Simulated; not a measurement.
# P2F (quartet): correlated methods under varied settings at a displaced geometry (v2)

What do other methods and options give for P2F (quartet) at this geometry, and how long do they take?

The runs use an electronic-structure code, Gaussian basis; the settings change from run to run.

33 further runs of the same task are left out: 11 for a known fault of the program, 10 that didn't finish, 12 set aside as unsound or not needed.

## Step 1: What is computed

The geometry is a PBE0/def2-TZVP stationary point (not a proven minimum) with its atoms shifted at random (size 0.100 Å).

3 atoms, charge 0, spin multiplicity 4.

Atoms are counted from 1 here; the program's logs count them from 0.

Bond lengths: F1–P2 1.617 Å, P2–P3 2.298 Å. Angles: F1–P2–P3 96.7°.

## Step 2: MP2 on UHF/cc-pVDZ

File in.yaml:

```yaml
crystal:
  periodic: [false, false, false]
  atoms:
    - {symbol: F, position_ang: [0.096859, -0.765206, 1.401116]}
    - {symbol: P, position_ang: [-0.068015, 0.652000, 0.640191]}
    - {symbol: P, position_ang: [0.008605, -0.182644, -1.499595]}
basis:
  gaussian: {orbitals: cc-pVDZ}
magnetization: {spin_polarized: true, initial_magnetization: 3}
correlation: {method: mp2, electrons: outside_noble_gas}
output: {forces: true}
```

Launch:

```console
> dft run in.yaml --threads 1 --pin off --events-out ev --progress --plain --max-ram 2393MiB
```

What it wrote:

```text
Functional definition: HF
  name "HF"
  cite "Fock, Z. Phys. 61, 126 (1930) doi:10.1007/BF01340294"
  parent pbe
  exchange = exact_x
  correlation = 0
516 factors; integrals over basis functions are off by at most 1.1e-3 eV
mean field evaluation 1: about -21247.2893 eV, gradient 1.5e1 eV
mean field evaluation 2: about -21247.3347 eV, gradient 1.5e1 eV
mean field evaluation 4: about -21248.7558 eV, gradient 2.7e0 eV
mean field evaluation 8: about -21248.8632 eV, gradient 1.4e-1 eV
mean field evaluation 16: about -21248.8639 eV, gradient 2.6e-6 eV
mean field -21248.86391261 eV, -780.8813457912 hartree, gradient 2.6e-6 eV, S^2 3.790135; 0 other end points of the search recorded, 0 dependent functions left out
11 core orbitals not correlated: weight in the atoms' cores, before any rotation towards them, 1.000 or more for the frozen orbitals, at most 0.000 for the correlated occupied ones
reference -21248.86391261 eV, -780.8813457912 hartree; 10, 7 occupied and 29, 32 virtual orbitals, 516 factors
second order -9.44362706 eV of doubles, -0.00000000 eV of singles
the calculation of the forces begins
Total energy: -21258.30753967 eV, -781.2283926847 hartree
Atom 0 at     0.096859    -0.765206     1.401116 Å, force     0.139094    -1.192093     0.691804 eV/Å
Atom 1 at    -0.068015     0.652000     0.640191 Å, force    -0.142163     1.233094    -0.498827 eV/Å
Atom 2 at     0.008605    -0.182644    -1.499595 Å, force     0.003069    -0.041001    -0.192978 eV/Å
Dipole moment:    -0.021980     0.188925    -0.101549 e Å
```

Wall time 4.1 s (1 thread of Intel Xeon at 2.50GHz, shared host).

From the report: ⟨S²⟩ of the determinant 3.790 (pure quartet: 3.75).

## Step 3: MP2 on UHF/6-31G*

in.yaml, as its differences from that of step 2:

```diff
@@ -7,5 +7,5 @@
 basis:
-  gaussian: {orbitals: cc-pVDZ}
+  gaussian: {orbitals: "6-31G*"}
 magnetization: {spin_polarized: true, initial_magnetization: 3}
-correlation: {method: mp2, electrons: outside_noble_gas}
+correlation: {method: mp2, electrons: valence}
 output: {forces: true}
```

The command is unchanged.

What it wrote:

```text
Functional definition: HF
  name "HF"
  cite "Fock, Z. Phys. 61, 126 (1930) doi:10.1007/BF01340294"
  parent pbe
  exchange = exact_x
  correlation = 0
459 factors; integrals over basis functions are off by at most 6.4e-4 eV
mean field evaluation 1: about -21246.1217 eV, gradient 1.5e1 eV
mean field evaluation 2: about -21246.1679 eV, gradient 1.5e1 eV
mean field evaluation 4: about -21247.6323 eV, gradient 2.7e0 eV
mean field evaluation 8: about -21247.7307 eV, gradient 4.1e-1 eV
mean field -21247.73418972 eV, -780.8398292406 hartree, gradient 5.6e-6 eV, S^2 3.785405; 0 other end points of the search recorded, 0 dependent functions left out
11 core orbitals not correlated: weight in the atoms' cores, before any rotation towards them, 1.000 or more for the frozen orbitals, at most 0.000 for the correlated occupied ones
reference -21247.73418972 eV, -780.8398292406 hartree; 10, 7 occupied and 32, 35 virtual orbitals, 459 factors
second order -8.77465875 eV of doubles, -0.00000000 eV of singles
the calculation of the forces begins
mean field evaluation 16: about -21247.6827 eV, gradient 1.5e-1 eV
Total energy: -21256.50884847 eV, -781.1622920020 hartree
Atom 0 at     0.096859    -0.765206     1.401116 Å, force     0.045497    -0.387393     0.262229 eV/Å
Atom 1 at    -0.068015     0.652000     0.640191 Å, force    -0.035305     0.284297    -0.434456 eV/Å
Atom 2 at     0.008605    -0.182644    -1.499595 Å, force    -0.010193     0.103097     0.172227 eV/Å
Dipole moment:    -0.021938     0.190088    -0.079819 e Å
```

It took 3.9 s on 1 thread of Intel Xeon at 2.50GHz, shared host.

From the report: ⟨S²⟩ of the determinant 3.785 (pure quartet: 3.75).

## Step 4: BCCD on ROHF/6-31G

File in.yaml:

```yaml
crystal:
  periodic: [false, false, false]
  atoms:
    - {symbol: F, position_ang: [0.096859, -0.765206, 1.401116]}
    - {symbol: P, position_ang: [-0.068015, 0.652000, 0.640191]}
    - {symbol: P, position_ang: [0.008605, -0.182644, -1.499595]}
basis:
  gaussian: {orbitals: 6-31G}
magnetization: {spin_polarized: false, initial_magnetization: 3}
correlation: {method: bccd, electrons: all}
accuracy: high
scf: {lower_state_search: off}
```

The command is unchanged.

What it wrote:

```text
Functional definition: HF
  name "HF"
  cite "Fock, Z. Phys. 61, 126 (1930) doi:10.1007/BF01340294"
  parent pbe
  exchange = exact_x
  correlation = 0
these checks for a lower state are left out or cut short: stability, starts, cluster_reference, orbital_swaps, neighbouring_geometries, increment
698 factors; integrals over basis functions are off by at most 3.4e-9 eV
mean field evaluation 1: about -21243.7400 eV, gradient 2.1e1 eV
mean field evaluation 2: about -21243.9277 eV, gradient 2.1e1 eV
mean field evaluation 4: about -21245.2192 eV, gradient 1.7e0 eV
mean field evaluation 8: about -21245.2472 eV, gradient 1.3e-1 eV
mean field evaluation 16: about -21245.2473 eV, gradient 1.2e-8 eV
mean field -21245.24733257 eV, -780.7484389260 hartree, gradient 1.6e-8 eV, S^2 3.750000; 0 other end points of the search recorded, 0 dependent functions left out
reference -21245.24733257 eV, -780.7484389260 hartree; 21, 18 occupied and 14, 17 virtual orbitals, 698 factors
second order -5.35094518 eV of doubles, -0.05321058 eV of singles
cycle   1  -5.51155693 eV  change   -1.1e-1 eV  update   8.3e-2
cycle   2  -5.72248241 eV  change   -2.1e-1 eV  update   3.2e-2
cycle   3  -5.79217939 eV  change   -7.0e-2 eV  update   2.2e-2
cycle   4  -5.78824474 eV  change    3.9e-3 eV  update   8.8e-3
cycle   5  -5.78840670 eV  change   -1.6e-4 eV  update   4.7e-3
cycle   6  -5.79058666 eV  change   -2.2e-3 eV  update   2.3e-3
cycle   7  -5.79109794 eV  change   -5.1e-4 eV  update   1.1e-3
cycle   8  -5.79183527 eV  change   -7.4e-4 eV  update   5.9e-4
cycle   9  -5.79234730 eV  change   -5.1e-4 eV  update   2.4e-4
cycle  10  -5.79234132 eV  change    6.0e-6 eV  update   1.0e-4
cycle  11  -5.79238837 eV  change   -4.7e-5 eV  update   5.3e-5
cycle  12  -5.79240237 eV  change   -1.4e-5 eV  update   3.0e-5
cycle  13  -5.79240891 eV  change   -6.5e-6 eV  update   1.8e-5
cycle  14  -5.79240740 eV  change    1.5e-6 eV  update   9.8e-6
cycle  15  -5.79240555 eV  change    1.9e-6 eV  update   5.1e-6
cycle  16  -5.79240203 eV  change    3.5e-6 eV  update   2.5e-6
cycle  17  -5.79240200 eV  change    3.1e-8 eV  update   1.4e-6
cycle  18  -5.79240233 eV  change   -3.3e-7 eV  update   8.0e-7
cycle  19  -5.79240273 eV  change   -3.9e-7 eV  update   4.0e-7
cycle  20  -5.79240288 eV  change   -1.5e-7 eV  update   2.1e-7
cycle  21  -5.79240289 eV  change   -1.5e-8 eV  update   9.7e-8
cycle  22  -5.79240288 eV  change    1.3e-8 eV  update   5.7e-8
cycle  23  -5.79240288 eV  change   -2.6e-9 eV  update   3.5e-8
cycle  24  -5.79240234 eV  change    5.5e-7 eV  update   1.0e-7
cycle  25  -5.79240228 eV  change    5.3e-8 eV  update   4.2e-8
cycle  26  -5.79240223 eV  change    5.0e-8 eV  update   2.0e-8
cycle  27  -5.79240223 eV  change    3.9e-9 eV  update   1.1e-8
cycle  28  -5.79240223 eV  change    3.2e-9 eV  update   5.9e-9
cycle  29  -5.79240222 eV  change    1.8e-9 eV  update   2.9e-9
Total energy: -21251.03973479 eV, -780.9613057815 hartree
Checks for a lower state left out: stability, starts, cluster_reference, orbital_swaps, neighbouring_geometries, increment
```

It took 13 s on 1 thread of Intel Xeon at 2.50GHz, shared host.

From the report: correlation -5.7924 eV; largest double amplitude 0.11.

## Step 5: BCCD on ROHF/cc-pVDZ

in.yaml, as its differences from that of step 4:

```diff
@@ -7,6 +7,5 @@
 basis:
-  gaussian: {orbitals: 6-31G}
+  gaussian: {orbitals: cc-pVDZ}
 magnetization: {spin_polarized: false, initial_magnetization: 3}
-correlation: {method: bccd, electrons: all}
-accuracy: high
-scf: {lower_state_search: off}
+correlation: {method: bccd, electrons: outside_noble_gas}
+output: {forces: true}
```

The command is unchanged.

What it wrote:

```text
Functional definition: HF
  name "HF"
  cite "Fock, Z. Phys. 61, 126 (1930) doi:10.1007/BF01340294"
  parent pbe
  exchange = exact_x
  correlation = 0
516 factors; integrals over basis functions are off by at most 1.1e-3 eV
mean field evaluation 1: about -21247.2227 eV, gradient 2.2e1 eV
mean field evaluation 2: about -21247.2606 eV, gradient 2.2e1 eV
mean field evaluation 4: about -21248.5460 eV, gradient 2.1e0 eV
mean field evaluation 8: about -21248.5721 eV, gradient 1.2e-1 eV
mean field evaluation 16: about -21248.1330 eV, gradient 1.4e1 eV
mean field evaluation 32: about -21245.3371 eV, gradient 1.2e1 eV
mean field evaluation 64: about -21246.7937 eV, gradient 7.8e-4 eV
mean field evaluation 96: about -21246.2778 eV, gradient 8.7e-1 eV
mean field -21248.57224483 eV, -780.8706271979 hartree, gradient 5.1e-6 eV, S^2 3.750000; 4 other end points of the search recorded, 0 dependent functions left out
mean field evaluation 128: about -21248.8639 eV, gradient 2.0e-3 eV
determinant -21248.57224483 eV, -780.8706271979 hartree, with singles and doubles -21259.23825975 eV, -781.2625960166 hartree
determinant -21246.79371423 eV, -780.8052674040 hartree, with singles and doubles -21257.89787165 eV, -781.2133376624 hartree
determinant -21246.23313793 eV, -780.7846666048 hartree, with singles and doubles -21257.10859718 eV, -781.1843323607 hartree
11 core orbitals not correlated: weight in the atoms' cores, before any rotation towards them, 1.000 or more for the frozen orbitals, at most 0.000 for the correlated occupied ones
reference -21248.57224483 eV, -780.8706271979 hartree; 10, 7 occupied and 29, 32 virtual orbitals, 516 factors
second order -9.63122059 eV of doubles, -0.15787459 eV of singles
cycle   1  -10.64563409 eV  change    2.0e-2 eV  update   1.1e-2
cycle   2  -10.64493848 eV  change    7.0e-4 eV  update   3.6e-3
cycle   3  -10.64506652 eV  change   -1.3e-4 eV  update   1.4e-3
cycle   4  -10.64324564 eV  change    1.8e-3 eV  update   6.2e-4
cycle   5  -10.64346549 eV  change   -2.2e-4 eV  update   3.2e-4
cycle   6  -10.64362933 eV  change   -1.6e-4 eV  update   1.7e-4
cycle   7  -10.64359597 eV  change    3.3e-5 eV  update   7.2e-5
cycle   8  -10.64359452 eV  change    1.5e-6 eV  update   4.0e-5
cycle   9  -10.64360155 eV  change   -7.0e-6 eV  update   2.1e-5
cycle  10  -10.64360265 eV  change   -1.1e-6 eV  update   1.2e-5
cycle  11  -10.64360380 eV  change   -1.2e-6 eV  update   6.7e-6
cycle  12  -10.64360308 eV  change    7.2e-7 eV  update   4.0e-6
cycle  13  -10.64360145 eV  change    1.6e-6 eV  update   2.1e-6
cycle  14  -10.64360145 eV  change    7.0e-9 eV  update   1.1e-6
cycle  15  -10.64360112 eV  change    3.3e-7 eV  update   5.2e-7
the calculation of the forces begins
Total energy: -21259.21584595 eV, -781.2617723246 hartree
Atom 0 at     0.096859    -0.765206     1.401116 Å, force     0.138681    -1.189430     0.677303 eV/Å
Atom 1 at    -0.068015     0.652000     0.640191 Å, force    -0.147863     1.295115    -0.340686 eV/Å
Atom 2 at     0.008605    -0.182644    -1.499595 Å, force     0.009182    -0.105685    -0.336617 eV/Å
Dipole moment:    -0.023647     0.202269    -0.123152 e Å
```

Run time: 26 s. Hardware: 1 thread of Intel Xeon at 2.50GHz, shared host.

From the report: correlation -10.6436 eV; largest double amplitude 0.08.

## Step 6: MP2 on UHF/cc-pVDZ

in.yaml, as its differences from that of step 5:

```diff
@@ -8,4 +8,4 @@
   gaussian: {orbitals: cc-pVDZ}
-magnetization: {spin_polarized: false, initial_magnetization: 3}
-correlation: {method: bccd, electrons: outside_noble_gas}
-output: {forces: true}
+magnetization: {spin_polarized: true, initial_magnetization: 3}
+correlation: {method: mp2, electrons: all}
+scf: {lower_state_search: full}
```

Same command.

What it wrote:

```text
Functional definition: HF
  name "HF"
  cite "Fock, Z. Phys. 61, 126 (1930) doi:10.1007/BF01340294"
  parent pbe
  exchange = exact_x
  correlation = 0
516 factors; integrals over basis functions are off by at most 1.1e-3 eV
mean field evaluation 1: about -21247.2893 eV, gradient 1.5e1 eV
mean field evaluation 2: about -21247.3347 eV, gradient 1.5e1 eV
mean field evaluation 4: about -21248.7558 eV, gradient 2.7e0 eV
mean field evaluation 8: about -21248.8632 eV, gradient 1.4e-1 eV
mean field evaluation 16: about -21248.8639 eV, gradient 2.6e-6 eV
mean field evaluation 32: about -21244.8965 eV, gradient 6.0e-1 eV
mean field evaluation 64: about -21247.3652 eV, gradient 5.3e0 eV
mean field evaluation 96: about -21247.6631 eV, gradient 7.0e0 eV
mean field evaluation 128: about -21247.0796 eV, gradient 7.1e-2 eV
mean field evaluation 160: about -21247.9373 eV, gradient 2.2e0 eV
mean field evaluation 192: about -21244.7043 eV, gradient 6.9e-1 eV
mean field evaluation 224: about -21241.3098 eV, gradient 4.2e0 eV
mean field evaluation 256: about -21244.8073 eV, gradient 8.3e-2 eV
mean field -21248.86391261 eV, -780.8813457912 hartree, gradient 2.6e-6 eV, S^2 3.790135; 11 other end points of the search recorded, 0 dependent functions left out
reference -21248.86391261 eV, -780.8813457912 hartree; 21, 18 occupied and 29, 32 virtual orbitals, 516 factors
second order -9.85761505 eV of doubles, -0.00000000 eV of singles
Total energy: -21258.72152766 eV, -781.2436064625 hartree
```

It took 17 s on 1 thread of Intel Xeon at 2.50GHz, shared host.

From the report: ⟨S²⟩ of the determinant 3.790 (pure quartet: 3.75).

## Step 7: All runs side by side

Where basis and cores are those of an earlier UCCSDT(Q)/cc-pVDZ run (-21259.5714 eV), and the state is the same kind, the miss against it is given.

| level | correlated | functions | energy (eV) | from UCCSDT(Q) (meV) | time |
| --- | --- | --- | --- | --- | --- |
| MP2 on UHF/cc-pVDZ | outside noble gas | 50 | -21258.3075 | 1263.8 | 4.1 s |
| MP2 on UHF/6-31G* | valence | 53 | -21256.5088 |  | 3.9 s |
| BCCD on ROHF/6-31G | all | 35 | -21251.0397 |  | 13 s |
| BCCD on ROHF/cc-pVDZ | outside noble gas | 50 | -21259.2158 | 355.5 | 26 s |
| MP2 on UHF/cc-pVDZ | all | 50 | -21258.7215 |  | 17 s |

## Step 8: Results

```
quantity                       value
    runs                           5
quickest    MP2 on UHF/6-31G*, 3.9 s
 slowest  BCCD on ROHF/cc-pVDZ, 26 s
```

What this shows: Total energies in different bases, with other cores or another treatment of relativity can't be set against each other. BCCD on ROHF/cc-pVDZ took 7 times as long as MP2 on UHF/6-31G*; the jobs differ in more than the method. Among the correlated runs with a miss given, it spans +356 to +1264 meV.
